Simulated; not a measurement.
# C2H (doublet): one geometry, many settings at angle C2–C1–H3 = 156.1°

Aim: run C2H (doublet) at one geometry under a spread of methods and options, and see what each costs and gives.

The runs use an electronic-structure code, Gaussian basis; the settings change from run to run.

16 further runs of the same task are left out: 12 that didn't finish, 4 set aside as unsound or not needed.

### 1 What is computed

The geometry derives from a PBE0/def2-TZVP stationary point (not a proven minimum). One angle is set to the value named; bond lengths are kept.

3 atoms, charge 0, spin multiplicity 2.

Atoms are counted from 1 here; the program's logs count them from 0.

Bond lengths: C1–C2 1.200 Å, C1–H3 1.066 Å. Angles: C2–C1–H3 156.1°.

### 2 NEVPT4(SD)(7,6)/6-31G

in.yaml

```yaml
crystal:
  periodic: [false, false, false]
  atoms:
    - {symbol: C, position_ang: [-0.128142, 0.000000, 0.521461]}
    - {symbol: C, position_ang: [0.120372, 0.000000, -0.652744]}
    - {symbol: H, position_ang: [0.092585, 0.000000, 1.564376]}
basis:
  gaussian: {orbitals: 6-31G}
magnetization: {spin_polarized: false, initial_magnetization: 1}
correlation: {method: fic_nevpt4_sd, electrons: valence, active_space: {window: {electrons: 7, orbitals: 6}}}
scf: {lower_state_search: full}
```

Launch:

```console
dft run in.yaml --threads 1 --pin off --events-out ev --progress --plain --max-ram 2393MiB
```

Output:

```text
Functional definition: HF
  name "HF"
  cite "Fock, Z. Phys. 61, 126 (1930) doi:10.1007/BF01340294"
  parent pbe
  exchange = exact_x
  correlation = 0
286 factors; integrals over basis functions are off by at most 2.4e-4 eV
mean field evaluation 1: about -2069.6881 eV, gradient 1.2e1 eV
mean field evaluation 2: about -2069.6980 eV, gradient 1.2e1 eV
mean field evaluation 4: about -2070.6441 eV, gradient 3.3e0 eV
mean field evaluation 8: about -2070.8235 eV, gradient 4.0e-1 eV
mean field evaluation 16: about -2068.8628 eV, gradient 2.2e1 eV
mean field evaluation 32: about -2070.4120 eV, gradient 6.2e-6 eV
mean field evaluation 64: about -2070.3771 eV, gradient 3.7e-3 eV
mean field evaluation 96: about -2070.3749 eV, gradient 1.6e-4 eV
mean field evaluation 128: about -2070.3646 eV, gradient 2.0e-4 eV
mean field -2070.83209275 eV, -76.1016757482 hartree, gradient 2.1e-6 eV, S^2 0.750000; 16 other end points of the search recorded, 0 dependent functions left out
reference -2070.83209275 eV, -76.1016757482 hartree; 7, 6 occupied and 13, 14 virtual orbitals, 286 factors
state -2073.41790911 eV, -76.1967027467 hartree
state -2073.41790911 eV, -76.1967027467 hartree; corrected -2076.07860688 eV, -76.2944815864 hartree
Total energy: -2076.07860688 eV, -76.2944815864 hartree
```

It took 1.9 s on 1 thread of Intel Xeon Platinum 8259CL at 2.50GHz, shared host.

From the report: 152 determinants; active occupations 1.99, 1.91, 1.90, 1.01, 0.10, 0.09.

### 3 MP2 on UHF/6-31++G**

in.yaml

```yaml
crystal:
  periodic: [false, false, false]
  atoms:
    - {symbol: C, position_ang: [-0.128142, 0.000000, 0.521461]}
    - {symbol: C, position_ang: [0.120372, 0.000000, -0.652744]}
    - {symbol: H, position_ang: [0.092585, 0.000000, 1.564376]}
basis:
  gaussian: {orbitals: "6-31++G**"}
magnetization: {spin_polarized: true, initial_magnetization: 1}
correlation: {method: mp2, electrons: valence}
output: {forces: true}
```

Same command.

Output (excerpt; [...] marks lines left out):

```text
Functional definition: HF
  name "HF"
  cite "Fock, Z. Phys. 61, 126 (1930) doi:10.1007/BF01340294"
  parent pbe
[...]
394 factors; integrals over basis functions are off by at most 6.5e-4 eV
[...]
mean field -2072.20272178 eV, -76.1520454359 hartree, gradient 3.3e-6 eV, S^2 1.172802; 5 other end points of the search recorded, 0 dependent functions left out
2 core orbitals not correlated: weight in the atoms' cores, before any rotation towards them, 1.000 or more for the frozen orbitals, at most 0.000 for the correlated occupied ones
reference -2072.20272178 eV, -76.1520454359 hartree; 5, 4 occupied and 37, 38 virtual orbitals, 394 factors
second order -5.41028686 eV of doubles, -0.00000000 eV of singles
[...]
Total energy: -2077.61300864 eV, -76.3508698108 hartree
Atom 0 at    -0.128142     0.000000     0.521461 Å, force     1.733014    -0.000000    -1.563726 eV/Å
Atom 1 at     0.120372     0.000000    -0.652744 Å, force    -0.989351     0.000000     1.474384 eV/Å
Atom 2 at     0.092585     0.000000     1.564376 Å, force    -0.743662     0.000000     0.089342 eV/Å
Dipole moment:     0.044682    -0.000000     0.144616 e Å
```

Run time: 0.9 s. Hardware: 1 thread of Intel Xeon Platinum 8259CL at 2.50GHz, shared host.

From the report: ⟨S²⟩ of the determinant 1.173 (pure doublet: 0.75).

### 4 CCSDT(Q)/def2-SVP

in.yaml

```yaml
crystal:
  periodic: [false, false, false]
  atoms:
    - {symbol: C, position_ang: [-0.128142, 0.000000, 0.521461]}
    - {symbol: C, position_ang: [0.120372, 0.000000, -0.652744]}
    - {symbol: H, position_ang: [0.092585, 0.000000, 1.564376]}
basis:
  gaussian: {orbitals: def2-SVP}
magnetization: {spin_polarized: false, initial_magnetization: 1}
hamiltonian: {xc: {name: r2SCAN}, pseudopotentials: {relativity: scalar}}
correlation: {method: ccsdt_q, electrons: valence}
```

The command is unchanged.

Output (excerpt; [...] marks lines left out):

```text
Functional definition: r2SCAN
  name "r2SCAN"
  cite "Furness, Kaplan, Ning, Perdew & Sun, J. Phys. Chem. Lett. 11, 8208 (2020) doi:10.1021/acs.jpclett.0c02405"
  cite "Furness, Kaplan, Ning, Perdew & Sun, J. Phys. Chem. Lett. 11, 9248 (2020) doi:10.1021/acs.jpclett.0c03077"
  parent r2scan
[...]
584 factors; integrals over basis functions are off by at most 2.0e-7 eV
[...]
a density is far from that of the atoms, so the factors are made again for it
619 factors; integrals over basis functions are off by at most 1.9e-7 eV
[...]
mean field -2082.26679415 eV, -76.5218932739 hartree, gradient 2.4e-6 eV, S^2 0.750000; 7 other end points of the search recorded, 0 dependent functions left out
[...]
2 core orbitals not correlated: weight in the atoms' cores, before any rotation towards them, 1.000 or more for the frozen orbitals, at most 0.000 for the correlated occupied ones
reference -2070.51695857 eV, -76.0900947807 hartree; 5, 4 occupied and 26, 27 virtual orbitals, 619 factors
second order -6.51774613 eV of doubles, -0.22081304 eV of singles
cycle   1  -6.59150696 eV  change    1.4e-1 eV  update   9.3e-2
[...]
cycle  23  -7.31683601 eV  change   -1.0e-6 eV  update   4.3e-7
perturbative correction -0.03438209 eV, -0.0012635185 hartree
Total energy: -2077.86817667 eV, -76.3602470629 hartree
Relativity: scalar
```

Wall time 19 s (1 thread of Intel Xeon Platinum 8259CL at 2.50GHz, shared host); peak memory 0.27 GiB.

From the report: correlation -7.3512 eV; T1 0.033; largest double amplitude 0.11. The orbitals are Kohn-Sham ones, so correlation energy and T1 don't compare with those on Hartree-Fock orbitals.

### 5 BCCD(T) on ROHF/6-31G*

in.yaml

```yaml
crystal:
  periodic: [false, false, false]
  atoms:
    - {symbol: C, position_ang: [-0.128142, 0.000000, 0.521461]}
    - {symbol: C, position_ang: [0.120372, 0.000000, -0.652744]}
    - {symbol: H, position_ang: [0.092585, 0.000000, 1.564376]}
basis:
  gaussian: {orbitals: "6-31G*"}
magnetization: {spin_polarized: false, initial_magnetization: 1}
correlation: {method: bccd_t, electrons: all}
output: {forces: true}
```

Launched as before.

Output (excerpt; [...] marks lines left out):

```text
Functional definition: HF
  name "HF"
  cite "Fock, Z. Phys. 61, 126 (1930) doi:10.1007/BF01340294"
  parent pbe
[...]
320 factors; integrals over basis functions are off by at most 6.2e-4 eV
[...]
mean field -2071.57024340 eV, -76.1288022841 hartree, gradient 2.6e-6 eV, S^2 0.750000; 11 other end points of the search recorded, 0 dependent functions left out
[...]
determinant -2071.57024340 eV, -76.1288022841 hartree, with singles and doubles -2078.55575729 eV, -76.3855151849 hartree
determinant -2071.35912734 eV, -76.1210439121 hartree, with singles and doubles -2077.72708913 eV, -76.3550621916 hartree
determinant -2071.35604813 eV, -76.1209307534 hartree, with singles and doubles -2077.70731065 eV, -76.3543353458 hartree
determinant -2071.27674825 eV, -76.1180165365 hartree, with singles and doubles -2078.29139582 eV, -76.3758000800 hartree
determinant -2071.57024340 eV, -76.1288022841 hartree, with singles and doubles -2078.55776181 eV, -76.3855888496 hartree
determinant -2071.27674825 eV, -76.1180165365 hartree, with singles and doubles -2078.53308809 eV, -76.3846821069 hartree
reference -2071.57024340 eV, -76.1288022841 hartree; 7, 6 occupied and 25, 26 virtual orbitals, 320 factors
second order -6.42458443 eV of doubles, -0.06122798 eV of singles
cycle   1  -6.96339536 eV  change    2.4e-2 eV  update   9.8e-3
[...]
cycle  18  -6.96626597 eV  change   -8.7e-7 eV  update   4.6e-7
perturbative correction -0.33080531 eV, -0.0121568710 hartree
[...]
Total energy: -2078.86731468 eV, -76.3969647077 hartree
Atom 0 at    -0.128142     0.000000     0.521461 Å, force    -0.167884    -0.000000     3.065701 eV/Å
Atom 1 at     0.120372     0.000000    -0.652744 Å, force     0.426807     0.000000    -3.401228 eV/Å
Atom 2 at     0.092585     0.000000     1.564376 Å, force    -0.258923    -0.000000     0.335528 eV/Å
Dipole moment:     0.016280     0.000000     0.160487 e Å
```

Wall time 6 s (1 thread of Intel Xeon Platinum 8259CL at 2.50GHz, shared host).

From the report: correlation -7.2971 eV; largest double amplitude 0.10.

### 6 NEVPT2(3,2)/6-31G

Edit in.yaml of step 5 so:

```diff
@@ -7,5 +7,5 @@
 basis:
-  gaussian: {orbitals: "6-31G*"}
+  gaussian: {orbitals: 6-31G}
 magnetization: {spin_polarized: false, initial_magnetization: 1}
-correlation: {method: bccd_t, electrons: all}
-output: {forces: true}
+correlation: {method: sc_nevpt2, electrons: all, active_space: {window: {electrons: 3, orbitals: 2}}}
+accuracy: high
```

The command is unchanged.

Output (excerpt; [...] marks lines left out):

```text
Functional definition: HF
  name "HF"
  cite "Fock, Z. Phys. 61, 126 (1930) doi:10.1007/BF01340294"
  parent pbe
[...]
463 factors; integrals over basis functions are off by at most 2.5e-9 eV
[...]
mean field -2070.83226080 eV, -76.1016819240 hartree, gradient 2.4e-8 eV, S^2 0.750000; 11 other end points of the search recorded, 0 dependent functions left out
reference -2070.83226080 eV, -76.1016819240 hartree; 7, 6 occupied and 13, 14 virtual orbitals, 463 factors
state -2070.83226080 eV, -76.1016819240 hartree
state -2070.83226080 eV, -76.1016819240 hartree; corrected -2075.41515044 eV, -76.2701000117 hartree
state -2070.41212792 eV, -76.0862423253 hartree
state -2070.41212792 eV, -76.0862423253 hartree; corrected -2073.95172915 eV, -76.2163202712 hartree
state -2070.83226080 eV, -76.1016819240 hartree; corrected -2075.41515044 eV, -76.2701000117 hartree
WARN: 1 active orbitals are nearly empty or full. The corrections depend on them more than the energy does, and are more stable in an active space without them
Total energy: -2075.41515044 eV, -76.2701000117 hartree
```

It took 0.72 s on 1 thread of Intel Xeon Platinum 8259CL at 2.50GHz, shared host.

From the report: 1 determinant; active occupations 2.00, 1.00. The report marks this result as in doubt.

### 7 CASCI(7,5)/6-31G

Edit in.yaml of step 6 so:

```diff
@@ -9,3 +9,4 @@
 magnetization: {spin_polarized: false, initial_magnetization: 1}
-correlation: {method: sc_nevpt2, electrons: all, active_space: {window: {electrons: 3, orbitals: 2}}}
-accuracy: high
+correlation: {active_space: {window: {electrons: 7, orbitals: 5}, fixed_orbitals: true}}
+scf: {lower_state_search: off}
+output: {forces: true}
```

Same command.

Output (excerpt; [...] marks lines left out):

```text
Functional definition: HF
  name "HF"
  cite "Fock, Z. Phys. 61, 126 (1930) doi:10.1007/BF01340294"
  parent pbe
[...]
286 factors; integrals over basis functions are off by at most 2.4e-4 eV
[...]
mean field -2070.83209275 eV, -76.1016757482 hartree, gradient 2.1e-6 eV, S^2 0.750000; 0 other end points of the search recorded, 0 dependent functions left out
reference -2070.83209275 eV, -76.1016757482 hartree; 7, 6 occupied and 13, 14 virtual orbitals, 286 factors
state -2071.42562054 eV, -76.1234874922 hartree
[...]
Total energy: -2071.42562054 eV, -76.1234874922 hartree
Atom 0 at    -0.128142     0.000000     0.521461 Å, force     0.640332     0.000000     3.419747 eV/Å
Atom 1 at     0.120372     0.000000    -0.652744 Å, force     0.068916    -0.000000    -2.367138 eV/Å
Atom 2 at     0.092585     0.000000     1.564376 Å, force    -0.709247    -0.000000    -1.052609 eV/Å
Dipole moment:     0.063071    -0.000000     0.248269 e Å
Checks for a lower state left out: starts, cluster_reference, orbital_swaps, neighbouring_geometries, increment
```

It took 0.24 s on 1 thread of Intel Xeon Platinum 8259CL at 2.50GHz, shared host.

From the report: 28 determinants; active occupations 2.00, 2.00, 1.94, 1.00, 0.06.

### 8 BCCD(T)/aug-cc-pVDZ

in.yaml

```yaml
crystal:
  periodic: [false, false, false]
  atoms:
    - {symbol: C, position_ang: [-0.128142, 0.000000, 0.521461]}
    - {symbol: C, position_ang: [0.120372, 0.000000, -0.652744]}
    - {symbol: H, position_ang: [0.092585, 0.000000, 1.564376]}
basis:
  gaussian: {orbitals: aug-cc-pVDZ, point_charges: [{charge: 0.50, position_ang: [3.549, 0.847, -0.080]}]}
magnetization: {spin_polarized: false, initial_magnetization: 1}
hamiltonian: {xc: {name: PBE0}, pseudopotentials: {relativity: none}}
correlation: {method: bccd_t, electrons: outside_noble_gas}
scf: {lower_state_search: full}
```

The command is unchanged.

Output (excerpt; [...] marks lines left out):

```text
Functional definition: PBE0
  name "PBE0"
  cite "Adamo & Barone, J. Chem. Phys. 110, 6158 (1999) doi:10.1063/1.478522"
  cite "Perdew, Burke & Ernzerhof, Phys. Rev. Lett. 77, 3865 (1996) doi:10.1103/PhysRevLett.77.3865"
  parent pbe
[...]
563 factors; integrals over basis functions are off by at most 1.1e-3 eV
[...]
mean field -2082.05235347 eV, -76.5140127244 hartree, gradient 8.7e-6 eV, S^2 0.750000; 11 other end points of the search recorded, 0 dependent functions left out
[...]
2 core orbitals not correlated: weight in the atoms' cores, before any rotation towards them, 1.000 or more for the frozen orbitals, at most 0.000 for the correlated occupied ones
reference -2071.72805124 eV, -76.1346016152 hartree; 5, 4 occupied and 48, 49 virtual orbitals, 563 factors
second order -6.63446260 eV of doubles, -0.21277233 eV of singles
cycle   1  -6.76648166 eV  change    7.7e-2 eV  update   7.7e-2
[...]
cycle  18  -7.09028510 eV  change   -2.7e-6 eV  update   9.7e-6
perturbative correction -0.34219015 eV, -0.0125752562 hartree
Total energy: -2079.16052649 eV, -76.4077400430 hartree
```

Wall time 8.5 s (1 thread of Intel Xeon Platinum 8259CL at 2.50GHz, shared host).

From the report: correlation -7.4325 eV; largest double amplitude 0.05.

### 9 MRCISD+Q(relaxed)(9,7)/STO-3G

in.yaml

```yaml
crystal:
  periodic: [false, false, false]
  atoms:
    - {symbol: C, position_ang: [-0.128142, 0.000000, 0.521461]}
    - {symbol: C, position_ang: [0.120372, 0.000000, -0.652744]}
    - {symbol: H, position_ang: [0.092585, 0.000000, 1.564376]}
basis:
  gaussian: {orbitals: STO-3G}
magnetization: {spin_polarized: false, initial_magnetization: 1}
correlation: {method: fic_mrcisd_q_relaxed, electrons: valence, active_space: {window: {electrons: 9, orbitals: 7}}}
accuracy: high
scf: {lower_state_search: off}
```

Same command.

Output (excerpt; [...] marks lines left out):

```text
Functional definition: HF
  name "HF"
  cite "Fock, Z. Phys. 61, 126 (1930) doi:10.1007/BF01340294"
  parent pbe
[...]
169 factors; integrals over basis functions are off by at most 2.2e-8 eV
[...]
mean field -2045.34656810 eV, -75.1650999921 hartree, gradient 1.2e-8 eV, S^2 0.750000; 0 other end points of the search recorded, 0 dependent functions left out
reference -2045.34656810 eV, -75.1650999921 hartree; 7, 6 occupied and 4, 5 virtual orbitals, 169 factors
state -2048.43169001 eV, -75.2784761311 hartree
contracted CI cycle   1: correlation 0.00000000 eV, 0.0000000000 hartree, residual 8.99e0 eV
contracted CI cycle   2: correlation -1.30900316 eV, -0.0481049787 hartree, residual 2.04e0 eV
contracted CI cycle   3: correlation -1.37083859 eV, -0.0503773889 hartree, residual 9.74e-1 eV
contracted CI cycle   4: correlation -1.38777237 eV, -0.0509996940 hartree, residual 3.19e-1 eV
[...]
contracted CI cycle   9: correlation -1.38973700 eV, -0.0510718926 hartree, residual 9.12e-3 eV
contracted CI cycle  10: correlation -1.38973869 eV, -0.0510719547 hartree, residual 4.52e-3 eV
contracted CI cycle  11: correlation -1.38973907 eV, -0.0510719687 hartree, residual 1.79e-3 eV
contracted CI cycle  12: correlation -1.38973913 eV, -0.0510719710 hartree, residual 6.50e-4 eV
contracted CI cycle  13: correlation -1.38973914 eV, -0.0510719713 hartree, residual 2.72e-4 eV
contracted CI cycle  14: correlation -1.38973914 eV, -0.0510719714 hartree, residual 1.37e-4 eV
contracted CI cycle  15: correlation -1.38973914 eV, -0.0510719714 hartree, residual 5.35e-5 eV
contracted CI cycle  16: correlation -1.38973914 eV, -0.0510719714 hartree, residual 1.86e-5 eV
state -2048.43169001 eV, -75.2784761311 hartree; corrected -2049.85797916 eV, -75.3308912903 hartree
Total energy: -2049.85797916 eV, -75.3308912903 hartree
Checks for a lower state left out: stability, starts, cluster_reference, orbital_swaps, neighbouring_geometries, increment
```

It took 1.4 s on 1 thread of Intel Xeon Platinum 8259CL at 2.50GHz, shared host.

From the report: 365 determinants; active occupations 2.00, 1.99, 1.90, 1.89, 1.01, 0.11, 0.10.

### 10 CCSDT(Q)/B on UHF/6-31G

in.yaml

```yaml
crystal:
  periodic: [false, false, false]
  atoms:
    - {symbol: C, position_ang: [-0.128142, 0.000000, 0.521461]}
    - {symbol: C, position_ang: [0.120372, 0.000000, -0.652744]}
    - {symbol: H, position_ang: [0.092585, 0.000000, 1.564376]}
basis:
  gaussian: {orbitals: 6-31G}
magnetization: {spin_polarized: true, initial_magnetization: 1}
correlation: {method: ccsdt_q_b, electrons: all}
```

Same command.

Output (excerpt; [...] marks lines left out):

```text
Functional definition: HF
  name "HF"
  cite "Fock, Z. Phys. 61, 126 (1930) doi:10.1007/BF01340294"
  parent pbe
[...]
448 factors; integrals over basis functions are off by at most 4.9e-8 eV
[...]
mean field -2071.41356531 eV, -76.1230444705 hartree, gradient 2.1e-6 eV, S^2 1.266644; 11 other end points of the search recorded, 0 dependent functions left out
determinant -2071.41356531 eV, -76.1230444705 hartree, with singles and doubles -2075.99734105 eV, -76.2914951220 hartree
determinant -2070.40961604 eV, -76.0861500154 hartree, with singles and doubles -2074.62686976 eV, -76.2411312311 hartree
determinant -2070.32881633 eV, -76.0831806808 hartree, with singles and doubles -2075.17903626 eV, -76.2614229758 hartree
reference -2071.41356531 eV, -76.1230444705 hartree; 7, 6 occupied and 13, 14 virtual orbitals, 448 factors
second order -3.48550967 eV of doubles, -0.00000000 eV of singles
cycle   1  -3.77309567 eV  change   -2.9e-1 eV  update   9.8e-2
[...]
cycle  23  -4.77721728 eV  change   -9.8e-8 eV  update   5.3e-7
perturbative correction -0.02442323 eV, -0.0008975372 hartree
Total energy: -2076.21520582 eV, -76.2995015047 hartree
```

Wall time 9.5 s (1 thread of Intel Xeon Platinum 8259CL at 2.50GHz, shared host).

From the report: ⟨S²⟩ of the determinant 1.267 (pure doublet: 0.75); correlation -4.8016 eV; T1 0.065; largest double amplitude 0.13. The determinant is far from a pure spin state, so its energy mixes those of several spin states (harmless only where they are near-degenerate, as at dissociation).

### 11 The runs in one table

Where basis and cores are those of an earlier FCI/6-31G run (-2076.1608 eV), and the state is the same kind, the miss against it is given. † marks a result that the program doubts.

```tsv
level	correlated	functions	energy (eV)	from FCI (meV)	time
NEVPT4(SD)(7,6)/6-31G	valence	20	-2076.0786		1.9 s
MP2 on UHF/6-31++G**	valence	44	-2077.6130		0.9 s
CCSDT(Q)/def2-SVP (on r2SCAN orbitals, relativity set)	valence	33	-2077.8682		19 s
BCCD(T) on ROHF/6-31G*	all	32	-2078.8673		6 s
NEVPT2(3,2)/6-31G †	all	20	-2075.4152		0.72 s
CASCI(7,5)/6-31G		20	-2071.4256	4735.2	0.24 s
BCCD(T)/aug-cc-pVDZ (beside a point charge, on PBE0 orbitals)	outside noble gas	55	-2079.1605		8.5 s
MRCISD+Q(relaxed)(9,7)/STO-3G	valence	11	-2049.8580		1.4 s
CCSDT(Q)/B on UHF/6-31G	all	20	-2076.2152		9.5 s
```

### 12 Outcome

| quantity | value |
| --- | --- |
| runs | 9 |
| quickest | CASCI(7,5)/6-31G, 0.24 s |
| slowest | CCSDT(Q)/def2-SVP (on r2SCAN orbitals, relativity set), 19 s |

Total energies in different bases, with other cores or another treatment of relativity can't be set against each other. CCSDT(Q)/def2-SVP (on r2SCAN orbitals, relativity set) took 77 times as long as CASCI(7,5)/6-31G; the jobs differ in more than the method. Hartree-Fock, CASSCF and CASCI lack dynamic correlation by design.
